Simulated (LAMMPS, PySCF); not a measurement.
How well does each level of theory give the bulk modulus B0 of diamond?

Reference value: 455 GPa (measured, 0 K value with the zero-point phonon effect removed; as tabulated in Mejia-Rodriguez and Trickey (2018), arXiv:1807.09216).

| level (code) | value (GPa) | cell (Å³/atom) | error (%) |
|---|---|---|---|
| COMB comb3 (LAMMPS) | 472 | 5.58 | +3.7 |
| PBE (PySCF) | 435 ± 10 | 5.70 | -4.4 |
| PBE0 (PySCF) | 468 ± 10 | 5.59 | +2.9 |
| MP2 (PySCF) | 469 ± 10 | 5.53 | +3.1 |
| CCSD (PySCF) | 462 ± 10 | 5.55 | +1.5 |

Leaving aside COMB comb3 (such potentials are often fitted to it): Any of these levels can be the nearest once the reference is moved by up to 1.7 % (a margin picked here for doubts on the reference and the settings) and values within 1.7 % count as equal. Within 10 %: PBE, PBE0, MP2, CCSD.

A ± on a computed value is a rough bar: the spread of its extrapolation, a floor set from checks against published values, or a statistical error. Each level is taken at its own relaxed cell.

Empirical potentials (COMB comb3) are fitted to chosen data: where that held the value shown, agreement is built in, and what lay outside the fit can be far off.

Differences are worked out from the printed values.
